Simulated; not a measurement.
# C3H6F2O: single points with varied inputs, part 2 of 2

Gaussian basis; the settings change from run to run.

### 8 wB97X/ANO-RCC-VTZP

Set apart from the defaults: charge -1, multiplicity 2, restricted open-shell orbitals.

in.yaml reads:

```yaml
crystal:
  periodic: [false, false, false]
  atoms:
    - {symbol: C, position_ang: [-1.458301, 0.224758, -1.168940]}
    - {symbol: O, position_ang: [-0.269977, -0.381584, -0.699112]}
    - {symbol: C, position_ang: [0.199573, 0.140583, 0.471817]}
    - {symbol: F, position_ang: [-0.651832, -0.165896, 1.517984]}
    - {symbol: C, position_ang: [1.548797, -0.478452, 0.738047]}
    - {symbol: F, position_ang: [2.112885, 0.103269, 1.847223]}
    - {symbol: H, position_ang: [-1.678786, -0.222001, -2.136780]}
    - {symbol: H, position_ang: [-1.320389, 1.305539, -1.291938]}
    - {symbol: H, position_ang: [-2.290965, 0.042325, -0.485295]}
    - {symbol: H, position_ang: [0.254765, 1.239022, 0.446209]}
    - {symbol: H, position_ang: [1.429243, -1.550103, 0.916798]}
    - {symbol: H, position_ang: [2.201988, -0.312762, -0.122010]}
basis:
  gaussian: {orbitals: ANO-RCC-VTZP}
total_charge: -1
magnetization: {spin_polarized: false, initial_magnetization: 1}
hamiltonian: {xc: {name: wB97X}}
```

On the command line:

```bash
$ dft run in.yaml --threads 4 --pin off --events-out ev --progress --plain --max-ram 10444MiB
```

Log:

```text
Functional definition: wB97X
  name "wB97X"
  cite "Chai & Head-Gordon, J. Chem. Phys. 128, 084106 (2008) doi:10.1063/1.2834918"
  cite "Becke, J. Chem. Phys. 107, 8554 (1997) doi:10.1063/1.475007"
  parameter omega = 0.3/bohr
  parameter cx = 0.157706
  parameter cx1 = 0.726479
  parameter cx2 = 1.04760
  parameter cx3 = -5.70635
  parameter cx4 = 13.2794
  parameter css1 = -4.33879
  parameter css2 = 18.2308
  parameter css3 = -31.7430
  parameter css4 = 17.2901
  parameter cos1 = 2.37031
  parameter cos2 = -11.3995
  parameter cos3 = 6.58405
  parameter cos4 = -3.78132
  # The coefficients of nought are those of the uniform gas.
  exchange = spin_sum(e_x_unif_sr(omega)*poly(b97_u_x, 1 - cx, cx1, cx2, cx3, cx4)) + cx*exact_x_sr(omega)
      + exact_x_lr(omega)
  correlation = spin_sum(e_c_pw_same_spin*poly(b97_u_same, 1, css1, css2, css3, css4))
      + integral(e_c_pw_opposite_spin*poly(b97_u_opposite, 1, cos1, cos2, cos3, cos4))
1633 factors; their error is unknown
443 factors; integrals over basis functions are off by at most 7.7e-6 eV
mean field evaluation 1: about -10695.3977 eV, gradient 3.2e1 eV
mean field evaluation 2: about -10696.5402 eV, gradient 2.5e1 eV
mean field evaluation 4: about -10697.9433 eV, gradient 2.0e0 eV
mean field evaluation 8: about -10697.9983 eV, gradient 3.5e-1 eV
mean field evaluation 16: about -10695.3953 eV, gradient 3.2e1 eV
mean field evaluation 32: about -10698.0048 eV, gradient 1.3e-4 eV
mean field -10698.00483860 eV, -393.1444264505 hartree, gradient 4.5e-6 eV, S^2 0.750000; 6 other end points of the search recorded, 0 dependent functions left out
reference -10698.00482742 eV, -393.1444260395 hartree; 26, 25 occupied and 238, 239 virtual orbitals, 1633 factors
Total energy: -10698.00482742 eV, -393.1444260395 hartree
Relativity: scalar
```

Wall time 94 s (4 threads of Arm Neoverse V1, shared host); peak memory 1.9 GiB.

### 9 r2SCAN50/pcseg-2

This run has coordinates scaled by 0.92, a point charge of 0.50 e beside it.

in.yaml reads:

```yaml
crystal:
  periodic: [false, false, false]
  atoms:
    - {symbol: C, position_ang: [-1.341637, 0.206778, -1.075425]}
    - {symbol: O, position_ang: [-0.248379, -0.351058, -0.643183]}
    - {symbol: C, position_ang: [0.183607, 0.129336, 0.434072]}
    - {symbol: F, position_ang: [-0.599685, -0.152624, 1.396545]}
    - {symbol: C, position_ang: [1.424893, -0.440176, 0.679003]}
    - {symbol: F, position_ang: [1.943854, 0.095008, 1.699445]}
    - {symbol: H, position_ang: [-1.544483, -0.204241, -1.965837]}
    - {symbol: H, position_ang: [-1.214758, 1.201096, -1.188583]}
    - {symbol: H, position_ang: [-2.107688, 0.038939, -0.446471]}
    - {symbol: H, position_ang: [0.234384, 1.139900, 0.410512]}
    - {symbol: H, position_ang: [1.314904, -1.426094, 0.843454]}
    - {symbol: H, position_ang: [2.025829, -0.287741, -0.112249]}
basis:
  gaussian: {orbitals: pcseg-2, point_charges: [{charge: 0.50, position_ang: [5.495, 0.309, 0.820]}]}
hamiltonian: {xc: {name: r2SCAN50}}
```

The command is unchanged.

Log:

```text
Functional definition: r2SCAN50
  name "r2SCAN50"
  cite "Bursch, Neugebauer, Ehlert & Grimme, J. Chem. Phys. 156, 134105 (2022) doi:10.1063/5.0086040"
  cite "Furness, Kaplan, Ning, Perdew & Sun, J. Phys. Chem. Lett. 11, 8208 (2020) doi:10.1021/acs.jpclett.0c02405"
  cite "Furness, Kaplan, Ning, Perdew & Sun, J. Phys. Chem. Lett. 11, 9248 (2020) doi:10.1021/acs.jpclett.0c03077"
  parent r2scan
  parameter a = 0.5
  parameter k0 = 0.174
  parameter k1 = 0.065
  parameter a1 = 4.9479
  exchange = (1 - a)*r2scan_x(k0 = k0, k1 = k1, a1 = a1) + a*exact_x
  correlation = r2scan_c
1360 factors; their error is unknown
mean field evaluation 1: about -10679.4418 eV, gradient 4.8e1 eV
mean field evaluation 2: about -10681.7948 eV, gradient 3.2e1 eV
mean field evaluation 4: about -10683.6310 eV, gradient 1.6e0 eV
mean field evaluation 8: about -10683.6361 eV, gradient 1.1e-1 eV
mean field evaluation 16: about -10683.7164 eV, gradient 3.1e-4 eV
mean field -10683.71639824 eV, -392.6193359522 hartree, gradient 1.1e-5 eV, S^2 0.000000; 0 other end points of the search recorded, 0 dependent functions left out
reference -10683.71640639 eV, -392.6193362518 hartree; 25, 25 occupied and 239, 239 virtual orbitals, 1360 factors
Total energy: -10683.71640639 eV, -392.6193362518 hartree
```

Wall time 6.5 s (4 threads of Arm Neoverse V1, shared host); peak memory 0.54 GiB.

### 10 SVWN5/def2-TZVP

This run has finite nuclei.

in.yaml reads:

```yaml
crystal:
  periodic: [false, false, false]
  atoms:
    - {symbol: C, position_ang: [-1.458301, 0.224758, -1.168940]}
    - {symbol: O, position_ang: [-0.269977, -0.381584, -0.699112]}
    - {symbol: C, position_ang: [0.199573, 0.140583, 0.471817]}
    - {symbol: F, position_ang: [-0.651832, -0.165896, 1.517984]}
    - {symbol: C, position_ang: [1.548797, -0.478452, 0.738047]}
    - {symbol: F, position_ang: [2.112885, 0.103269, 1.847223]}
    - {symbol: H, position_ang: [-1.678786, -0.222001, -2.136780]}
    - {symbol: H, position_ang: [-1.320389, 1.305539, -1.291938]}
    - {symbol: H, position_ang: [-2.290965, 0.042325, -0.485295]}
    - {symbol: H, position_ang: [0.254765, 1.239022, 0.446209]}
    - {symbol: H, position_ang: [1.429243, -1.550103, 0.916798]}
    - {symbol: H, position_ang: [2.201988, -0.312762, -0.122010]}
basis:
  gaussian: {orbitals: def2-TZVP, nuclear_model: gaussian}
hamiltonian: {xc: {name: SVWN5}}
output: {forces: true}
```

Same command.

Log:

```text
Functional definition: SVWN5
  name "SVWN5"
  cite "Dirac, Proc. Camb. Phil. Soc. 26, 376 (1930) doi:10.1017/S0305004100016108"
  cite "Slater, Phys. Rev. 81, 385 (1951) doi:10.1103/PhysRev.81.385"
  cite "Vosko, Wilk & Nusair, Can. J. Phys. 58, 1200 (1980) doi:10.1139/p80-159"
  exchange = slater_x
  correlation = vwn5_c
1267 factors; their error is unknown
mean field evaluation 1: about -10605.7737 eV, gradient 6.7e1 eV
mean field evaluation 2: about -10594.6285 eV, gradient 9.7e1 eV
mean field evaluation 4: about -10615.0826 eV, gradient 7.4e0 eV
mean field evaluation 8: about -10615.1657 eV, gradient 2.0e-1 eV
mean field evaluation 16: about -10615.1263 eV, gradient 8.0e-3 eV
mean field -10615.12625837 eV, -390.0986948041 hartree, gradient 3.7e-5 eV, S^2 0.000000; 0 other end points of the search recorded, 0 dependent functions left out
the calculation of the forces begins
reference -10615.12629362 eV, -390.0986960997 hartree; 25, 25 occupied and 197, 197 virtual orbitals, 1267 factors
Total energy: -10615.12629362 eV, -390.0986960997 hartree
Atom 0 at    -1.458301     0.224758    -1.168940 Å, force     0.443539    -0.202915     0.208362 eV/Å
Atom 1 at    -0.269977    -0.381584    -0.699112 Å, force     0.002236     0.084743     0.109588 eV/Å
Atom 2 at     0.199573     0.140583     0.471817 Å, force     0.101496    -0.558542    -0.151969 eV/Å
Atom 3 at    -0.651832    -0.165896     1.517984 Å, force     0.007176    -0.005620    -0.002994 eV/Å
Atom 4 at     1.548797    -0.478452     0.738047 Å, force    -0.311479     0.447179     0.263708 eV/Å
Atom 5 at     2.112885     0.103269     1.847223 Å, force    -0.092790    -0.021255    -0.071590 eV/Å
Atom 6 at    -1.678786    -0.222001    -2.136780 Å, force    -0.069367    -0.131917    -0.289088 eV/Å
Atom 7 at    -1.320389     1.305539    -1.291938 Å, force     0.055909     0.341427    -0.022737 eV/Å
Atom 8 at    -2.290965     0.042325    -0.485295 Å, force    -0.254365    -0.060033     0.235955 eV/Å
Atom 9 at     0.254765     1.239022     0.446209 Å, force     0.013878     0.419315    -0.009518 eV/Å
Atom 10 at     1.429243    -1.550103     0.916798 Å, force    -0.089073    -0.367382     0.046450 eV/Å
Atom 11 at     2.201988    -0.312762    -0.122010 Å, force     0.192839     0.054999    -0.316166 eV/Å
Dipole moment:    -0.132726     0.106811    -0.493627 e Å
```

Run time: 1.6 s. Hardware: 4 threads of Arm Neoverse V1, shared host; peak memory 0.49 GiB.

Largest force 0.605 eV/Å, dipole 2.51 D.

### 11 The runs in one table

| level | charge | multiplicity | geometry | functions | energy (eV) | time |
| --- | --- | --- | --- | --- | --- | --- |
| SPW92/aug-cc-pVDZ | 0 | 1 | shaken | 192 | -10607.055 | 1.4 s |
| rPW86-PBE/aug-pcseg-2 | -1 | 2 | scaled | 414 | -10713.171 | 51 s |
| revPBE0/pcseg-2 | 0 | 1 | relaxed | 264 | -10688.472 | 4 s |
| CAM-B3LYP/def2-SVPD | 0 | 1 | scaled | 177 | -10677.807 | 4.8 s |
| wB97/x2c-TZVPPall | 0 | 1 | shaken, point charge | 270 | -10697.397 | 7 s |
| r2SCAN0/cc-pVTZ | 0 | 3 | relaxed, point charge | 264 | -10678.933 | 60 s |
| wB97X/ANO-RCC-VTZP | -1 | 2 | relaxed | 264 | -10698.005 | 94 s |
| r2SCAN50/pcseg-2 | 0 | 1 | scaled, point charge | 264 | -10683.716 | 6.5 s |
| SVWN5/def2-TZVP | 0 | 1 | relaxed | 222 | -10615.126 | 1.6 s |

### 12 What came out

What follows sums up all 2 parts.

| quantity | value |
| --- | --- |
| runs | 9 |
| quickest | SPW92/aug-cc-pVDZ, 1.4 s |
| slowest | wB97X/ANO-RCC-VTZP, 94 s |
| spread of total energies, same state and geometry | 73.3 eV |

In words: wB97X/ANO-RCC-VTZP took 67 times as long as SPW92/aug-cc-pVDZ. The jobs differ in tasks and options as well as level. The totals spread over 73 eV; they can't be compared across methods or bases. At the PBE0-D4/def2-TZVP geometry and in the same state, the sound runs without point charges leave forces up to 0.61 eV/Å (SVWN5/def2-TZVP), against 3.0 eV/Å where the atoms were moved.
